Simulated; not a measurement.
Bulk crystal (TiAl2) after relaxation:

```cif
data_structure
_symmetry_space_group_name_H-M 'Cmmm'
_symmetry_Int_Tables_number 65
_cell_length_a 3.9333
_cell_length_b 12.1495
_cell_length_c 4.0077
_cell_angle_alpha 90.000
_cell_angle_beta 90.000
_cell_angle_gamma 90.000
_cell_volume 191.52
loop_
_atom_site_label
_atom_site_type_symbol
_atom_site_symmetry_multiplicity
_atom_site_Wyckoff_symbol
_atom_site_fract_x
_atom_site_fract_y
_atom_site_fract_z
_atom_site_occupancy
Ti1 Ti 4 i 0.50000 0.84398 0.00000 1
Al1 Al 2 a 0.00000 0.00000 0.00000 1
Al2 Al 4 j 0.50000 0.67291 0.50000 1
Al3 Al 2 c 0.50000 0.00000 0.50000 1
```

Miller indices refer to the conventional cell of Cmmm (No. 65), a = 3.933 Å, b = 12.149 Å, c = 4.008 Å, α = 90.00°, β = 90.00°, γ = 90.00°.

The (110) slab of 13 planes, 7.5 Å thick with 15 Å of vacuum as cut; outer planes Al (top) and Al (bottom).

Level of theory: DFT PBE, scalar-relativistic, plane waves, PAW. Settings: cutoff 420 eV, Γ-centred mesh 9×6×1 on the computed 13-atom cell, Gaussian smearing of 0.10 eV; no spin polarisation. The cell repeats along c with a dipole correction in the vacuum.

The slab isn't stoichiometric (Ti4Al9), so its surface energy depends on the chemical potentials; it is given with the excess atoms taken from the element's standard state, a limit at which the compound may itself be unstable, so the figure can be too low. The slab's middle planes relax by over 3 % too, so it holds no bulk-like region.

With the atoms at the bulk's places:

| Property | Result |
| --- | --- |
| Surface energy with the excess atoms taken from the elements | 1.86 J/m² |
| Work function | 4.45 eV |

(1) What changes when all atoms relax within this surface cell and its symmetry?

## Answers

(1) The energy falls by 0.068 J/m² a face, and the largest move is 0.11 Å.

```json
{
 "Surface energy with the excess atoms taken from the elements": "1.79 J/m²",
 "Work function": "4.52 eV"
}
```

| plane (bottom to top) | atoms | spacing to next, bulk (Å) | relaxed (Å) | change (%) |
| --- | --- | --- | --- | --- |
| 1 | Al | 0.647 | 0.650 | +0.5 |
| 2 | Al | 0.640 | 0.605 | -5.5 |
| 3 | Ti | 0.584 | 0.507 | -13.1 |
| 4 | Al | 0.584 | 0.784 | +34.3 |
| 5 | Ti | 0.640 | 0.516 | -19.3 |
| 6 | Al | 0.647 | 0.674 | +4.1 |
| 7 | Al | 0.647 | 0.674 | +4.1 |
| 8 | Al | 0.640 | 0.516 | -19.3 |
| 9 | Ti | 0.584 | 0.784 | +34.3 |
| 10 | Al | 0.584 | 0.507 | -13.1 |
| 11 | Ti | 0.640 | 0.605 | -5.5 |
| 12 | Al | 0.647 | 0.650 | +0.5 |
| 13 | Al |  |  |  |

Run times: 6 of the runs behind this took 1.9 s to 4.3 min of wall time each (median 33 s), on 1 to 4 threads of AMD EPYC 7R43 (Zen 3) or Intel Xeon at 2.5 GHz (Skylake/Cascade Lake), where recorded. For example: PBE single point (2 runs, 6 to 13 atoms), 14 to 51 s each on one thread; PBE relaxation (13 atoms), 4.2 min on one thread; PBE cell relaxation (6 atoms), 4.3 min on one thread. Launch command of the longest: `dft run input.yaml --threads 1 --pin off --max-ram 2560MiB --backend cpu --events-out ev --progress --plain --runs-dir out`. The times give a sense of scale, and aren't a controlled comparison. Some hosts were shared with other jobs. The program was a development build.
